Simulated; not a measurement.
**AlC (quartet): one geometry, many settings at distance Al1–C2 = 6.777 Å**

What do other methods and options give for AlC (quartet) at this geometry, and how long do they take?

The runs use an electronic-structure code, Gaussian basis; the settings change from run to run.

23 further runs of the same task are left out: 16 that didn't finish, 7 set aside as unsound or not needed.

## Step 1: What is computed

The geometry derives from a PBE0/def2-TZVP stationary point (not a proven minimum). One bond is set to the value named and the two fragments are kept rigid.

2 atoms, charge 0, spin multiplicity 4.

Atoms are counted from 1 here; the program's logs count them from 0.

No contacts short enough for the rule that draws bonds.

Coordinates:

| atom | x (Å) | y (Å) | z (Å) |
| --- | --- | --- | --- |
| Al1 | 0.00000 | 0.00000 | 0.00000 |
| C2 | 0.00000 | 0.00000 | 6.77700 |

## Step 2: CCSD on ROHF/6-31G

Input file in.yaml:

```yaml
crystal:
  periodic: [false, false, false]
  atoms:
    - {symbol: Al, position_ang: [0.000000, 0.000000, 0.000000]}
    - {symbol: C, position_ang: [0.000000, 0.000000, 6.777000]}
basis:
  gaussian: {orbitals: 6-31G}
magnetization: {spin_polarized: false, initial_magnetization: 3}
correlation: {method: ccsd, electrons: outside_noble_gas, diis_vectors: 12}
scf: {lower_state_search: full}
```

Command:

```bash
dft run in.yaml --threads 1 --pin off --events-out ev --progress --plain --max-ram 2393MiB
```

Output, shortened:

```text
Functional definition: HF
  name "HF"
  cite "Fock, Z. Phys. 61, 126 (1930) doi:10.1007/BF01340294"
  parent pbe
[...]
265 factors; integrals over basis functions are off by at most 1.3e-4 eV
[...]
mean field -7606.43075884 eV, -279.5311745636 hartree, gradient 3.0e-6 eV, S^2 3.750000; 30 other end points of the search recorded, 0 dependent functions left out
[...]
determinant -7606.43075884 eV, -279.5311745636 hartree, with singles and doubles -7608.25844356 eV, -279.5983407380 hartree
determinant -7606.42848659 eV, -279.5310910597 hartree, with singles and doubles -7608.25584402 eV, -279.5982452068 hartree
determinant -7606.42846386 eV, -279.5310902243 hartree, with singles and doubles -7608.25582159 eV, -279.5982443823 hartree
determinant -7606.42761400 eV, -279.5310589927 hartree, with singles and doubles -7608.25498868 eV, -279.5982137737 hartree
determinant -7606.42759098 eV, -279.5310581469 hartree, with singles and doubles -7608.25496611 eV, -279.5982129440 hartree
determinant -7606.42524537 eV, -279.5309719471 hartree, with singles and doubles -7608.25266993 eV, -279.5981285612 hartree
determinant -7606.42520319 eV, -279.5309703970 hartree, with singles and doubles -7608.25254660 eV, -279.5981240286 hartree
determinant -7606.43075884 eV, -279.5311745636 hartree, with singles and doubles -7608.25857450 eV, -279.5983455498 hartree
determinant -7606.42848659 eV, -279.5310910597 hartree, with singles and doubles -7608.25624937 eV, -279.5982601030 hartree
determinant -7606.42846386 eV, -279.5310902243 hartree, with singles and doubles -7608.25624559 eV, -279.5982599641 hartree
determinant -7606.42761400 eV, -279.5310589927 hartree, with singles and doubles -7608.25580826 eV, -279.5982438924 hartree
determinant -7606.42759098 eV, -279.5310581469 hartree, with singles and doubles -7608.25536328 eV, -279.5982275398 hartree
determinant -7606.42524537 eV, -279.5309719471 hartree, with singles and doubles -7608.25307814 eV, -279.5981435625 hartree
determinant -7606.42520319 eV, -279.5309703970 hartree, with singles and doubles -7608.25295620 eV, -279.5981390814 hartree
6 core orbitals not correlated: weight in the atoms' cores, before any rotation towards them, 1.000 or more for the frozen orbitals, at most 0.000 for the correlated occupied ones
reference -7606.43075884 eV, -279.5311745636 hartree; 5, 2 occupied and 11, 14 virtual orbitals, 265 factors
second order -1.10008708 eV of doubles, -0.01611047 eV of singles
cycle   1  -1.82781614 eV  change   -4.9e-7 eV  update   4.9e-6
Total energy: -7608.25857499 eV, -279.5983455679 hartree
```

Run time: 3.9 s. Hardware: 1 thread of Arm Neoverse N1, shared host.

From the report: correlation -1.8278 eV; T1 0.009; largest double amplitude 0.13.

## Step 3: MRCISD+Q(relaxed)(3,7)/6-31G

Changes to in.yaml since step 2:

```diff
@@ -8,3 +8,2 @@
 magnetization: {spin_polarized: false, initial_magnetization: 3}
-correlation: {method: ccsd, electrons: outside_noble_gas, diis_vectors: 12}
-scf: {lower_state_search: full}
+correlation: {method: fic_mrcisd_q_relaxed, electrons: outside_noble_gas, active_space: {window: {electrons: 3, orbitals: 7}}}
```

Launched as before.

Output, shortened:

```text
Functional definition: HF
  name "HF"
  cite "Fock, Z. Phys. 61, 126 (1930) doi:10.1007/BF01340294"
  parent pbe
[...]
265 factors; integrals over basis functions are off by at most 1.3e-4 eV
[...]
mean field -7606.43075884 eV, -279.5311745636 hartree, gradient 3.0e-6 eV, S^2 3.750000; 23 other end points of the search recorded, 0 dependent functions left out
reference -7606.43075884 eV, -279.5311745636 hartree; 11, 8 occupied and 11, 14 virtual orbitals, 265 factors
state -7606.52683109 eV, -279.5347051535 hartree
contracted CI cycle   1: correlation 0.00000000 eV, 0.0000000000 hartree, residual 7.00e0 eV
contracted CI cycle   2: correlation -1.52579787 eV, -0.0560720375 hartree, residual 2.08e0 eV
contracted CI cycle   3: correlation -1.65595667 eV, -0.0608552852 hartree, residual 6.11e-1 eV
contracted CI cycle   4: correlation -1.66715318 eV, -0.0612667494 hartree, residual 1.81e-1 eV
contracted CI cycle   5: correlation -1.66809958 eV, -0.0613015288 hartree, residual 5.75e-2 eV
[...]
contracted CI cycle   6: correlation -1.75193062 eV, -0.0643822626 hartree, residual 2.77e-2 eV
contracted CI cycle   7: correlation -1.75196146 eV, -0.0643833961 hartree, residual 1.17e-2 eV
contracted CI cycle   8: correlation -1.75196586 eV, -0.0643835579 hartree, residual 5.88e-3 eV
contracted CI cycle   9: correlation -1.75196715 eV, -0.0643836053 hartree, residual 3.44e-3 eV
contracted CI cycle  10: correlation -1.75196780 eV, -0.0643836292 hartree, residual 1.76e-3 eV
contracted CI cycle  11: correlation -1.75196794 eV, -0.0643836343 hartree, residual 8.01e-4 eV
state -7606.43235932 eV, -279.5312333801 hartree; corrected -7608.31535255 eV, -279.6004321048 hartree
state -7606.52680336 eV, -279.5347041343 hartree; corrected -7608.31850923 eV, -279.6005481108 hartree
WARN: 2 active orbitals are nearly empty or full. The corrections depend on them more than the energy does, and are more stable in an active space without them
WARN: the results are in doubt because another end's mean lies 0.000 eV lower, and its corrected mean 0.000 eV higher
Total energy: -7608.31850923 eV, -279.6005481108 hartree
In doubt: another end's mean lies 0.000 eV lower, and its corrected mean 0.000 eV higher
```

Wall time 15 s (1 thread of Arm Neoverse N1, shared host).

From the report: 35 determinants; active occupations 1.00, 1.00, 1.00, 0.00, 0.00, 0.00, 0.00. The program marks this result as in doubt; its last lines say why.

## Step 4: BCCD on UHF/6-31G*

Input file in.yaml:

```yaml
crystal:
  periodic: [false, false, false]
  atoms:
    - {symbol: Al, position_ang: [0.000000, 0.000000, 0.000000]}
    - {symbol: C, position_ang: [0.000000, 0.000000, 6.777000]}
basis:
  gaussian: {orbitals: "6-31G*"}
magnetization: {spin_polarized: true, initial_magnetization: 3}
correlation: {method: bccd, electrons: outside_noble_gas}
```

Same command.

Output, shortened:

```text
Functional definition: HF
  name "HF"
  cite "Fock, Z. Phys. 61, 126 (1930) doi:10.1007/BF01340294"
  parent pbe
[...]
307 factors; integrals over basis functions are off by at most 2.2e-4 eV
[...]
mean field -7606.61576755 eV, -279.5379735082 hartree, gradient 1.0e-6 eV, S^2 3.761591; 41 other end points of the search recorded, 0 dependent functions left out
determinant -7606.61576755 eV, -279.5379735082 hartree, with singles and doubles -7609.73980646 eV, -279.6527798203 hartree
determinant -7606.61353638 eV, -279.5378915142 hartree, with singles and doubles -7609.73746100 eV, -279.6526936265 hartree
determinant -7606.61266520 eV, -279.5378594990 hartree, with singles and doubles -7609.73667118 eV, -279.6526646011 hartree
determinant -7606.61035501 eV, -279.5377746009 hartree, with singles and doubles -7609.73462113 eV, -279.6525892632 hartree
[...]
determinant -7606.61353638 eV, -279.5378915142 hartree, with singles and doubles -7609.73781534 eV, -279.6527066483 hartree
determinant -7606.61266520 eV, -279.5378594990 hartree, with singles and doubles -7609.73702877 eV, -279.6526777422 hartree
determinant -7606.61035501 eV, -279.5377746009 hartree, with singles and doubles -7609.73498475 eV, -279.6526026259 hartree
determinant -7606.61032336 eV, -279.5377734377 hartree, with singles and doubles -7609.73488720 eV, -279.6525990412 hartree
6 core orbitals not correlated: weight in the atoms' cores, before any rotation towards them, 1.000 or more for the frozen orbitals, at most 0.000 for the correlated occupied ones
reference -7606.61576755 eV, -279.5379735082 hartree; 5, 2 occupied and 23, 26 virtual orbitals, 307 factors
second order -2.21495163 eV of doubles, -0.00000000 eV of singles
cycle   1  -3.12341331 eV  change    6.6e-4 eV  update   1.7e-3
[...]
cycle   6  -3.12209163 eV  change    1.3e-6 eV  update   5.6e-6
Total energy: -7609.73785918 eV, -279.6527082592 hartree
```

It took 12 s on 1 thread of Arm Neoverse N1, shared host.

From the report: ⟨S²⟩ of the determinant 3.762 (pure quartet: 3.75); correlation -3.1221 eV; largest double amplitude 0.13.

## Step 5: CCSDT on ROHF/6-31G

Input file in.yaml:

```yaml
crystal:
  periodic: [false, false, false]
  atoms:
    - {symbol: Al, position_ang: [0.000000, 0.000000, 0.000000]}
    - {symbol: C, position_ang: [0.000000, 0.000000, 6.777000]}
basis:
  gaussian: {orbitals: 6-31G}
magnetization: {spin_polarized: false, initial_magnetization: 3}
correlation: {method: ccsdt, electrons: valence, diis_vectors: 12}
```

Launched as before.

Output, shortened:

```text
Functional definition: HF
  name "HF"
  cite "Fock, Z. Phys. 61, 126 (1930) doi:10.1007/BF01340294"
  parent pbe
[...]
423 factors; integrals over basis functions are off by at most 3.3e-8 eV
[...]
mean field -7606.43076228 eV, -279.5311746898 hartree, gradient 3.0e-6 eV, S^2 3.750000; 25 other end points of the search recorded, 0 dependent functions left out
[...]
determinant -7606.43076228 eV, -279.5311746898 hartree, with singles and doubles -7608.25845228 eV, -279.5983410586 hartree
determinant -7606.42848949 eV, -279.5310911662 hartree, with singles and doubles -7608.25585179 eV, -279.5982454923 hartree
determinant -7606.42760034 eV, -279.5310584906 hartree, with singles and doubles -7608.25497991 eV, -279.5982134512 hartree
determinant -7606.42525100 eV, -279.5309721540 hartree, with singles and doubles -7608.25268034 eV, -279.5981289438 hartree
[...]
determinant -7606.42848949 eV, -279.5310911662 hartree, with singles and doubles -7608.25625717 eV, -279.5982603895 hartree
determinant -7606.42760034 eV, -279.5310584906 hartree, with singles and doubles -7608.25547181 eV, -279.5982315282 hartree
determinant -7606.42525100 eV, -279.5309721540 hartree, with singles and doubles -7608.25308901 eV, -279.5981439620 hartree
determinant -7606.42520593 eV, -279.5309704978 hartree, with singles and doubles -7608.25296405 eV, -279.5981393697 hartree
[...]
6 core orbitals not correlated: weight in the atoms' cores, before any rotation towards them, 1.000 or more for the frozen orbitals, at most 0.000 for the correlated occupied ones
reference -7606.43076228 eV, -279.5311746898 hartree; 5, 2 occupied and 11, 14 virtual orbitals, 423 factors
second order -1.10010108 eV of doubles, -0.01611030 eV of singles
cycle   1  -1.53168620 eV  change   -4.2e-1 eV  update   7.0e-2
[...]
cycle  34  -1.84511926 eV  change    6.9e-9 eV  update   5.5e-7
Total energy: -7608.27588154 eV, -279.5989815719 hartree
```

Wall time 5.5 s (1 thread of Arm Neoverse N1, shared host).

From the report: correlation -1.8451 eV; T1 0.009; largest double amplitude 0.14.

## Step 6: CISD/cc-pVDZ

Input file in.yaml:

```yaml
crystal:
  periodic: [false, false, false]
  atoms:
    - {symbol: Al, position_ang: [0.000000, 0.000000, 0.000000]}
    - {symbol: C, position_ang: [0.000000, 0.000000, 6.777000]}
basis:
  gaussian: {orbitals: cc-pVDZ}
magnetization: {spin_polarized: false, initial_magnetization: 3}
correlation: {active_space: {ras: {orbitals: [8, 3, 21], electrons: 19, max_holes: 2, max_particles: 2}, fixed_orbitals: true}}
```

Launched as before.

Output, shortened:

```text
Functional definition: HF
  name "HF"
  cite "Fock, Z. Phys. 61, 126 (1930) doi:10.1007/BF01340294"
  parent pbe
[...]
315 factors; integrals over basis functions are off by at most 1.9e-4 eV
[...]
mean field -7607.01658436 eV, -279.5527032540 hartree, gradient 2.3e-6 eV, S^2 3.750000; 21 other end points of the search recorded, 0 dependent functions left out
reference -7607.01658436 eV, -279.5527032540 hartree; 11, 8 occupied and 21, 24 virtual orbitals, 315 factors
state -7610.42299567 eV, -279.6778865609 hartree
Total energy: -7610.42299567 eV, -279.6778865609 hartree
```

Run time: 40 s. Hardware: 1 thread of Arm Neoverse N1, shared host.

From the report: 94,403 determinants.

## Step 7: CASSCF(5,8)/cc-pVDZ

Input file in.yaml:

```yaml
crystal:
  periodic: [false, false, false]
  atoms:
    - {symbol: Al, position_ang: [0.000000, 0.000000, 0.000000]}
    - {symbol: C, position_ang: [0.000000, 0.000000, 6.777000]}
basis:
  gaussian: {orbitals: cc-pVDZ, point_charges: [{charge: 0.50, position_ang: [4.358, 0.089, -0.320]}]}
magnetization: {spin_polarized: false, initial_magnetization: 3}
correlation: {active_space: {window: {electrons: 5, orbitals: 8}}}
output: {forces: true}
```

The command is unchanged.

Output, shortened:

```text
Functional definition: HF
  name "HF"
  cite "Fock, Z. Phys. 61, 126 (1930) doi:10.1007/BF01340294"
  parent pbe
[...]
315 factors; integrals over basis functions are off by at most 1.9e-4 eV
[...]
mean field -7607.17976841 eV, -279.5587001576 hartree, gradient 5.8e-12 eV, S^2 3.750000; 16 other end points of the search recorded, 0 dependent functions left out
reference -7607.17976841 eV, -279.5587001576 hartree; 11, 8 occupied and 21, 24 virtual orbitals, 315 factors
state -7608.21826815 eV, -279.5968643188 hartree
[...]
Total energy: -7608.21826815 eV, -279.5968643188 hartree
Atom 0 at     0.000000     0.000000     0.000000 Å, force     0.108463     0.002215    -0.007077 eV/Å
Atom 1 at     0.000000     0.000000     6.777000 Å, force     0.000546     0.000011    -0.001775 eV/Å
Dipole moment:    -0.147713    -0.003018     0.021032 e Å
```

It took 30 s on 1 thread of Arm Neoverse N1, shared host.

From the report: 560 determinants; active occupations 1.90, 1.00, 1.00, 0.99, 0.05, 0.04, 0.01, 0.01.

## Step 8: The runs in one table

 † marks a result that the program doubts.

| level | correlated | functions | energy (eV) | time |
| --- | --- | --- | --- | --- |
| CCSD on ROHF/6-31G | outside noble gas | 22 | -7608.2586 | 3.9 s |
| MRCISD+Q(relaxed)(3,7)/6-31G † | outside noble gas | 22 | -7608.3185 | 15 s |
| BCCD on UHF/6-31G* | outside noble gas | 34 | -7609.7379 | 12 s |
| CCSDT on ROHF/6-31G | valence | 22 | -7608.2759 | 5.5 s |
| CISD/cc-pVDZ | all | 32 | -7610.4230 | 40 s |
| CASSCF(5,8)/cc-pVDZ (beside a point charge) |  | 32 | -7608.2183 | 30 s |

## Step 9: Results

| quantity | value |
| --- | --- |
| runs | 6 |
| quickest | CCSD on ROHF/6-31G, 3.9 s |
| slowest | CISD/cc-pVDZ, 40 s |

What this shows: Total energies in different bases, with other cores or another treatment of relativity can't be set against each other. CISD/cc-pVDZ took 10 times as long as CCSD on ROHF/6-31G; the jobs differ in more than the method.
